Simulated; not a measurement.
# CH3B+ (doublet): correlated methods under varied settings

Aim: run CH3B+ (doublet) at one geometry under a spread of methods and options, and see what each costs and gives.

The runs use an electronic-structure code, Gaussian basis; the settings change from run to run.

20 further runs of the same task are left out: 7 that didn't finish, 13 set aside as unsound or not needed.

**1. What is computed**

The geometry is a PBE0/def2-TZVP stationary point (not a proven minimum) of the parent state, kept for this charge and spin.

5 atoms, charge 1, spin multiplicity 2.

Atoms are counted from 1 here; the program's logs count them from 0.

Bond lengths: B1–C2 1.496 Å, B1–H3 1.202 Å, B1–H4 1.196 Å, C2–H5 1.082 Å. Angles: C2–B1–H3 119.8°, C2–B1–H4 120.9°, H3–B1–H4 119.3°, B1–C2–H5 144.8°.

Geometry (Å):

```xyz
5
CH3B
B     0.0000    0.0504    0.7398
C     0.0000   -0.1015   -0.7490
H     0.0000    1.1489    1.2274
H     0.0000   -0.9087    1.4552
H     0.0000    0.4289   -1.6923
```

**2. CISD/cc-pVDZ**

Contents of in.yaml:

```yaml
crystal:
  periodic: [false, false, false]
  atoms:
    - {symbol: B, position_ang: [0.000000, 0.050359, 0.739783]}
    - {symbol: C, position_ang: [0.000000, -0.101482, -0.748988]}
    - {symbol: H, position_ang: [0.000000, 1.148901, 1.227395]}
    - {symbol: H, position_ang: [0.000000, -0.908685, 1.455152]}
    - {symbol: H, position_ang: [0.000000, 0.428910, -1.692336]}
basis:
  gaussian: {orbitals: cc-pVDZ}
total_charge: 1
magnetization: {spin_polarized: false, initial_magnetization: 1}
correlation: {active_space: {ras: {orbitals: [4, 1, 36], electrons: 9, max_holes: 2, max_particles: 2}, fixed_orbitals: true}}
scf: {lower_state_search: off}
```

The run is started by

```
> dft run in.yaml --threads 1 --pin off --events-out ev --progress --plain --max-ram 2393MiB
```

The program printed:

```text
Functional definition: HF
  name "HF"
  cite "Fock, Z. Phys. 61, 126 (1930) doi:10.1007/BF01340294"
  parent pbe
  exchange = exact_x
  correlation = 0
these checks for a lower state are left out or cut short: stability, starts, cluster_reference, orbital_swaps, neighbouring_geometries, increment
394 factors; integrals over basis functions are off by at most 7.8e-4 eV
mean field evaluation 1: about -1735.9026 eV, gradient 1.5e1 eV
mean field evaluation 2: about -1735.9031 eV, gradient 1.5e1 eV
mean field evaluation 4: about -1737.2604 eV, gradient 1.6e0 eV
mean field evaluation 8: about -1737.3010 eV, gradient 7.0e-4 eV
mean field -1737.30104398 eV, -63.8446357815 hartree, gradient 2.5e-6 eV, S^2 0.750000; 0 other end points of the search recorded, 0 dependent functions left out
reference -1737.30104398 eV, -63.8446357815 hartree; 7, 6 occupied and 36, 37 virtual orbitals, 394 factors
state -1742.38085662 eV, -64.0313154525 hartree
Total energy: -1742.38085662 eV, -64.0313154525 hartree
Checks for a lower state left out: stability, starts, cluster_reference, orbital_swaps, neighbouring_geometries, increment
```

Run time: 1.4 s. Hardware: 1 thread of Arm Neoverse V1, shared host.

From the report: 31,095 determinants.

**3. CASSCF(1,5)/6-31G***

Edit in.yaml of step 2 so:

```diff
@@ -9,6 +9,7 @@
 basis:
-  gaussian: {orbitals: cc-pVDZ}
+  gaussian: {orbitals: "6-31G*", point_charges: [{charge: 0.50, position_ang: [3.874, -0.127, 0.297]}]}
 total_charge: 1
 magnetization: {spin_polarized: false, initial_magnetization: 1}
-correlation: {active_space: {ras: {orbitals: [4, 1, 36], electrons: 9, max_holes: 2, max_particles: 2}, fixed_orbitals: true}}
+hamiltonian: {pseudopotentials: {relativity: none}}
+correlation: {active_space: {window: {electrons: 1, orbitals: 5}}}
 scf: {lower_state_search: off}
```

The command is unchanged.

The program printed:

```text
Functional definition: HF
  name "HF"
  cite "Fock, Z. Phys. 61, 126 (1930) doi:10.1007/BF01340294"
  parent pbe
  exchange = exact_x
  correlation = 0
these checks for a lower state are left out or cut short: stability, starts, cluster_reference, orbital_swaps, neighbouring_geometries, increment
380 factors; integrals over basis functions are off by at most 1.3e-3 eV
mean field evaluation 1: about -1734.1260 eV, gradient 1.5e1 eV
mean field evaluation 2: about -1734.1301 eV, gradient 1.5e1 eV
mean field evaluation 4: about -1735.3970 eV, gradient 1.6e0 eV
mean field evaluation 8: about -1735.4350 eV, gradient 1.7e-3 eV
mean field -1735.43500416 eV, -63.7760600826 hartree, gradient 2.0e-6 eV, S^2 0.750000; 0 other end points of the search recorded, 0 dependent functions left out
reference -1735.43500416 eV, -63.7760600826 hartree; 7, 6 occupied and 29, 30 virtual orbitals, 380 factors
state -1735.43500416 eV, -63.7760600826 hartree
Total energy: -1735.43500416 eV, -63.7760600826 hartree
Checks for a lower state left out: stability, starts, cluster_reference, orbital_swaps, neighbouring_geometries, increment
```

Wall time 0.18 s (1 thread of Arm Neoverse V1, shared host).

From the report: 5 determinants; active occupations 1.00, 0.00, 0.00, 0.00, 0.00. With so small a space the active step adds no correlation: the energy is the mean field's.

**4. HF/6-31G***

Contents of in.yaml:

```yaml
crystal:
  periodic: [false, false, false]
  atoms:
    - {symbol: B, position_ang: [0.000000, 0.050359, 0.739783]}
    - {symbol: C, position_ang: [0.000000, -0.101482, -0.748988]}
    - {symbol: H, position_ang: [0.000000, 1.148901, 1.227395]}
    - {symbol: H, position_ang: [0.000000, -0.908685, 1.455152]}
    - {symbol: H, position_ang: [0.000000, 0.428910, -1.692336]}
basis:
  gaussian: {orbitals: "6-31G*"}
total_charge: 1
magnetization: {spin_polarized: false, initial_magnetization: 1}
hamiltonian: {xc: hf}
accuracy: high
output: {forces: true, orbitals: {seedname: orbitals}}
```

Launched as before.

The program printed, shortened:

```text
Functional definition: HF
  name "HF"
  cite "Fock, Z. Phys. 61, 126 (1930) doi:10.1007/BF01340294"
  parent pbe
[...]
771 factors; integrals over basis functions are off by at most 3.2e-9 eV
[...]
mean field -1737.18437667 eV, -63.8403483366 hartree, gradient 2.7e-8 eV, S^2 0.750000; 3 other end points of the search recorded, 0 dependent functions left out
[...]
reference -1737.18437667 eV, -63.8403483366 hartree; 7, 6 occupied and 29, 30 virtual orbitals, 771 factors
Total energy: -1737.18437667 eV, -63.8403483366 hartree
Atom 0 at     0.000000     0.050359     0.739783 Å, force     0.000000    -2.254261     1.905722 eV/Å
Atom 1 at     0.000000    -0.101482    -0.748988 Å, force    -0.000000     3.529616     0.114143 eV/Å
Atom 2 at     0.000000     1.148901     1.227395 Å, force     0.000000    -0.010117    -0.915110 eV/Å
Atom 3 at     0.000000    -0.908685     1.455152 Å, force    -0.000000     0.344151    -0.255325 eV/Å
Atom 4 at     0.000000     0.428910    -1.692336 Å, force    -0.000000    -1.609389    -0.849430 eV/Å
Dipole moment:    -0.000000     0.025674    -0.434112 e Å
```

Wall time 0.6 s (1 thread of Arm Neoverse V1, shared host).

**5. CCSD on UHF/cc-pVDZ**

Edit in.yaml of step 4 so:

```diff
@@ -9,7 +9,5 @@
 basis:
-  gaussian: {orbitals: "6-31G*"}
+  gaussian: {orbitals: cc-pVDZ}
 total_charge: 1
-magnetization: {spin_polarized: false, initial_magnetization: 1}
-hamiltonian: {xc: hf}
-accuracy: high
-output: {forces: true, orbitals: {seedname: orbitals}}
+magnetization: {spin_polarized: true, initial_magnetization: 1}
+correlation: {method: ccsd, electrons: valence}
```

Launched as before.

The program printed, shortened:

```text
Functional definition: HF
  name "HF"
  cite "Fock, Z. Phys. 61, 126 (1930) doi:10.1007/BF01340294"
  parent pbe
[...]
394 factors; integrals over basis functions are off by at most 7.8e-4 eV
[...]
mean field -1737.41755981 eV, -63.8489176590 hartree, gradient 1.4e-6 eV, S^2 0.767851; 8 other end points of the search recorded, 0 dependent functions left out
determinant -1737.41755981 eV, -63.8489176590 hartree, with singles and doubles -1742.72819117 eV, -64.0440797619 hartree
determinant -1736.76227626 eV, -63.8248364330 hartree, with singles and doubles -1741.73079059 eV, -64.0074259667 hartree
determinant -1734.29764589 eV, -63.7342629372 hartree, with singles and doubles -1739.25729332 eV, -63.9165266187 hartree
2 core orbitals not correlated: weight in the atoms' cores, before any rotation towards them, 1.000 or more for the frozen orbitals, at most 0.000 for the correlated occupied ones
reference -1737.41755981 eV, -63.8489176590 hartree; 5, 4 occupied and 36, 37 virtual orbitals, 394 factors
second order -4.22346500 eV of doubles, -0.00000000 eV of singles
cycle   1  -5.31066300 eV  change   -3.2e-5 eV  update   1.6e-3
[...]
cycle   9  -5.31191427 eV  change    3.5e-7 eV  update   6.2e-6
Total energy: -1742.72947408 eV, -64.0441269078 hartree
```

It took 2 s on 1 thread of Arm Neoverse V1, shared host.

From the report: ⟨S²⟩ of the determinant 0.768 (pure doublet: 0.75); correlation -5.3119 eV; T1 0.039; largest double amplitude 0.07.

**6. CASSCF(3,2)/cc-pVDZ**

Edit in.yaml of step 5 so:

```diff
@@ -11,3 +11,5 @@
 total_charge: 1
-magnetization: {spin_polarized: true, initial_magnetization: 1}
-correlation: {method: ccsd, electrons: valence}
+magnetization: {spin_polarized: false, initial_magnetization: 1}
+hamiltonian: {pseudopotentials: {relativity: scalar}}
+correlation: {active_space: {window: {electrons: 3, orbitals: 2}}}
+output: {forces: true}
```

The command is unchanged.

The program printed, shortened:

```text
Functional definition: HF
  name "HF"
  cite "Fock, Z. Phys. 61, 126 (1930) doi:10.1007/BF01340294"
  parent pbe
[...]
394 factors; integrals over basis functions are off by at most 7.8e-4 eV
[...]
mean field -1737.86153831 eV, -63.8652335681 hartree, gradient 2.5e-6 eV, S^2 0.750000; 6 other end points of the search recorded, 0 dependent functions left out
reference -1737.86153831 eV, -63.8652335681 hartree; 7, 6 occupied and 36, 37 virtual orbitals, 394 factors
state -1737.86153831 eV, -63.8652335681 hartree
[...]
Total energy: -1737.86153831 eV, -63.8652335681 hartree
Relativity: scalar
Atom 0 at     0.000000     0.050359     0.739783 Å, force    -0.000000    -2.283099     1.693482 eV/Å
Atom 1 at     0.000000    -0.101482    -0.748988 Å, force     0.000000     3.335919     0.487178 eV/Å
Atom 2 at     0.000000     1.148901     1.227395 Å, force     0.000000     0.193654    -0.827085 eV/Å
Atom 3 at     0.000000    -0.908685     1.455152 Å, force    -0.000000     0.156581    -0.110179 eV/Å
Atom 4 at     0.000000     0.428910    -1.692336 Å, force    -0.000000    -1.403054    -1.243396 eV/Å
Dipole moment:    -0.000000     0.023017    -0.421702 e Å
```

Wall time 0.81 s (1 thread of Arm Neoverse V1, shared host).

From the report: 2 determinants; active occupations 2.00, 1.00. With so small a space the active step adds no correlation: the energy is the mean field's.

**7. BCCD on ROHF/STO-3G**

Edit in.yaml of step 6 so:

```diff
@@ -9,7 +9,5 @@
 basis:
-  gaussian: {orbitals: cc-pVDZ}
+  gaussian: {orbitals: STO-3G}
 total_charge: 1
 magnetization: {spin_polarized: false, initial_magnetization: 1}
-hamiltonian: {pseudopotentials: {relativity: scalar}}
-correlation: {active_space: {window: {electrons: 3, orbitals: 2}}}
-output: {forces: true}
+correlation: {method: bccd, electrons: all}
```

Same command.

The program printed, shortened:

```text
Functional definition: HF
  name "HF"
  cite "Fock, Z. Phys. 61, 126 (1930) doi:10.1007/BF01340294"
  parent pbe
[...]
166 factors; integrals over basis functions are off by at most 1.6e-4 eV
[...]
mean field -1716.83837995 eV, -63.0926467484 hartree, gradient 2.9e-6 eV, S^2 0.750000; 7 other end points of the search recorded, 0 dependent functions left out
[...]
determinant -1716.83837995 eV, -63.0926467484 hartree, with singles and doubles -1719.52981680 eV, -63.1915552281 hartree
determinant -1716.19717996 eV, -63.0690830832 hartree, with singles and doubles -1718.46172621 eV, -63.1523036231 hartree
reference -1716.83837995 eV, -63.0926467484 hartree; 7, 6 occupied and 6, 7 virtual orbitals, 166 factors
second order -1.78090958 eV of doubles, -0.03627329 eV of singles
cycle   1  -2.68701030 eV  change    4.4e-3 eV  update   1.4e-2
[...]
cycle  11  -2.67825327 eV  change    7.8e-6 eV  update   6.4e-6
Total energy: -1719.51663323 eV, -63.1910707408 hartree
```

Wall time 0.39 s (1 thread of Arm Neoverse V1, shared host).

From the report: correlation -2.6783 eV; largest double amplitude 0.06.

**8. BCCD(T) on UHF/cc-pVDZ**

Edit in.yaml of step 7 so:

```diff
@@ -9,5 +9,5 @@
 basis:
-  gaussian: {orbitals: STO-3G}
+  gaussian: {orbitals: cc-pVDZ}
 total_charge: 1
-magnetization: {spin_polarized: false, initial_magnetization: 1}
-correlation: {method: bccd, electrons: all}
+magnetization: {spin_polarized: true, initial_magnetization: 1}
+correlation: {method: bccd_t, electrons: outside_noble_gas, diis_vectors: 12}
```

The command is unchanged.

The program printed, shortened:

```text
Functional definition: HF
  name "HF"
  cite "Fock, Z. Phys. 61, 126 (1930) doi:10.1007/BF01340294"
  parent pbe
[...]
394 factors; integrals over basis functions are off by at most 7.8e-4 eV
[...]
mean field -1737.41755981 eV, -63.8489176590 hartree, gradient 1.4e-6 eV, S^2 0.767851; 8 other end points of the search recorded, 0 dependent functions left out
determinant -1737.41755981 eV, -63.8489176590 hartree, with singles and doubles -1742.72819117 eV, -64.0440797619 hartree
determinant -1736.76227626 eV, -63.8248364330 hartree, with singles and doubles -1741.73079059 eV, -64.0074259667 hartree
determinant -1734.29764589 eV, -63.7342629372 hartree, with singles and doubles -1739.25729332 eV, -63.9165266187 hartree
2 core orbitals not correlated: weight in the atoms' cores, before any rotation towards them, 1.000 or more for the frozen orbitals, at most 0.000 for the correlated occupied ones
reference -1737.41755981 eV, -63.8489176590 hartree; 5, 4 occupied and 36, 37 virtual orbitals, 394 factors
second order -4.22346500 eV of doubles, -0.00000000 eV of singles
cycle   1  -5.29582519 eV  change    1.5e-2 eV  update   1.6e-2
[...]
cycle  11  -5.28878218 eV  change   -3.5e-6 eV  update   9.1e-6
perturbative correction -0.18815142 eV, -0.0069144373 hartree
Total energy: -1742.89449341 eV, -64.0501912564 hartree
```

Run time: 2.6 s. Hardware: 1 thread of Arm Neoverse V1, shared host.

From the report: ⟨S²⟩ of the determinant 0.768 (pure doublet: 0.75); correlation -5.4769 eV; largest double amplitude 0.07.

**9. BCCD(T) on ROHF/cc-pVDZ**

Edit in.yaml of step 8 so:

```diff
@@ -9,5 +9,6 @@
 basis:
-  gaussian: {orbitals: cc-pVDZ}
+  gaussian: {orbitals: cc-pVDZ, point_charges: [{charge: 1.00, position_ang: [2.734, 0.690, 0.296]}]}
 total_charge: 1
-magnetization: {spin_polarized: true, initial_magnetization: 1}
-correlation: {method: bccd_t, electrons: outside_noble_gas, diis_vectors: 12}
+magnetization: {spin_polarized: false, initial_magnetization: 1}
+correlation: {method: bccd_t, electrons: outside_noble_gas}
+output: {forces: true}
```

Launched as before.

The program printed, shortened:

```text
Functional definition: HF
  name "HF"
  cite "Fock, Z. Phys. 61, 126 (1930) doi:10.1007/BF01340294"
  parent pbe
[...]
394 factors; integrals over basis functions are off by at most 7.8e-4 eV
[...]
mean field -1732.81493524 eV, -63.6797743260 hartree, gradient 4.4e-6 eV, S^2 0.750000; 7 other end points of the search recorded, 0 dependent functions left out
[...]
determinant -1732.81493524 eV, -63.6797743260 hartree, with singles and doubles -1738.27499585 eV, -63.8804278523 hartree
determinant -1731.83568103 eV, -63.6437873975 hartree, with singles and doubles -1736.91733028 eV, -63.8305345628 hartree
determinant -1729.56447049 eV, -63.5603219495 hartree, with singles and doubles -1735.38767021 eV, -63.7743205921 hartree
2 core orbitals not correlated: weight in the atoms' cores, before any rotation towards them, 1.000 or more for the frozen orbitals, at most 0.000 for the correlated occupied ones
reference -1732.81493524 eV, -63.6797743260 hartree; 5, 4 occupied and 36, 37 virtual orbitals, 394 factors
second order -4.29998773 eV of doubles, -0.06343197 eV of singles
cycle   1  -5.42879871 eV  change   -2.0e-1 eV  update   2.6e-2
[...]
cycle  19  -5.42869309 eV  change    4.6e-8 eV  update   4.2e-7
perturbative correction -0.19624412 eV, -0.0072118383 hartree
[...]
Total energy: -1738.43987245 eV, -63.8864869557 hartree
Atom 0 at     0.000000     0.050359     0.739783 Å, force    -0.893956    -2.585335    -0.510114 eV/Å
Atom 1 at     0.000000    -0.101482    -0.748988 Å, force    -0.117878     2.511446     1.900818 eV/Å
Atom 2 at     0.000000     1.148901     1.227395 Å, force     0.118961     0.932239    -0.167997 eV/Å
Atom 3 at     0.000000    -0.908685     1.455152 Å, force     0.050653    -0.302763     0.552668 eV/Å
Atom 4 at     0.000000     0.428910    -1.692336 Å, force    -0.243281    -0.812443    -1.914256 eV/Å
Dipole moment:    -0.201466     0.017591    -0.267042 e Å
```

Wall time 4.9 s (1 thread of Arm Neoverse V1, shared host).

From the report: correlation -5.6249 eV; largest double amplitude 0.07.

**10. HF/cc-pVDZ**

Edit in.yaml of step 9 so:

```diff
@@ -9,6 +9,7 @@
 basis:
-  gaussian: {orbitals: cc-pVDZ, point_charges: [{charge: 1.00, position_ang: [2.734, 0.690, 0.296]}]}
+  gaussian: {orbitals: cc-pVDZ}
 total_charge: 1
 magnetization: {spin_polarized: false, initial_magnetization: 1}
-correlation: {method: bccd_t, electrons: outside_noble_gas}
-output: {forces: true}
+hamiltonian: {xc: hf, pseudopotentials: {relativity: none}}
+accuracy: high
+output: {orbitals: {seedname: orbitals}}
```

Same command.

The program printed:

```text
Functional definition: HF
  name "HF"
  cite "Fock, Z. Phys. 61, 126 (1930) doi:10.1007/BF01340294"
  parent pbe
  exchange = exact_x
  correlation = 0
937 factors; integrals over basis functions are off by at most 3.3e-9 eV
mean field evaluation 1: about -1735.9026 eV, gradient 1.5e1 eV
mean field evaluation 2: about -1735.9031 eV, gradient 1.5e1 eV
mean field evaluation 4: about -1737.2604 eV, gradient 1.6e0 eV
mean field evaluation 8: about -1737.3011 eV, gradient 7.0e-4 eV
mean field evaluation 16: about -1736.1092 eV, gradient 9.3e0 eV
mean field evaluation 32: about -1736.5470 eV, gradient 3.9e0 eV
mean field -1737.30105674 eV, -63.8446362502 hartree, gradient 1.9e-8 eV, S^2 0.750000; 3 other end points of the search recorded, 0 dependent functions left out
reference -1737.30105674 eV, -63.8446362502 hartree; 7, 6 occupied and 36, 37 virtual orbitals, 937 factors
Total energy: -1737.30105674 eV, -63.8446362502 hartree
```

Wall time 0.58 s (1 thread of Arm Neoverse V1, shared host).

**11. All runs side by side**

Where basis and cores are those of an earlier UCCSDT(Q)/cc-pVDZ run (-1742.9529 eV), and the state is the same kind, the miss against it is given.

```csv
level,correlated,functions,energy (eV),from UCCSDT(Q) (meV),time
CISD/cc-pVDZ,outside noble gas,43,-1742.3809,572.1,1.4 s
"CASSCF(1,5)/6-31G* (beside a point charge)",,36,-1735.4350,,0.18 s
HF/6-31G*,,36,-1737.1844,,0.6 s
CCSD on UHF/cc-pVDZ,valence,43,-1742.7295,223.5,2 s
"CASSCF(3,2)/cc-pVDZ (relativity set)",,43,-1737.8615,,0.81 s
BCCD on ROHF/STO-3G,all,13,-1719.5166,,0.39 s
BCCD(T) on UHF/cc-pVDZ,outside noble gas,43,-1742.8945,58.5,2.6 s
BCCD(T) on ROHF/cc-pVDZ (beside a point charge),outside noble gas,43,-1738.4399,,4.9 s
HF/cc-pVDZ,,43,-1737.3011,,0.58 s
```

**12. Summary of results**

```
quantity                                                   value
    runs                                                       9
quickest      CASSCF(1,5)/6-31G* (beside a point charge), 0.18 s
 slowest  BCCD(T) on ROHF/cc-pVDZ (beside a point charge), 4.9 s
```

**Reading.** Total energies in different bases, with other cores or another treatment of relativity can't be set against each other. BCCD(T) on ROHF/cc-pVDZ (beside a point charge) took 27 times as long as CASSCF(1,5)/6-31G* (beside a point charge); the jobs differ in more than the method. Among the correlated runs with a miss given, it spans +58 to +572 meV.
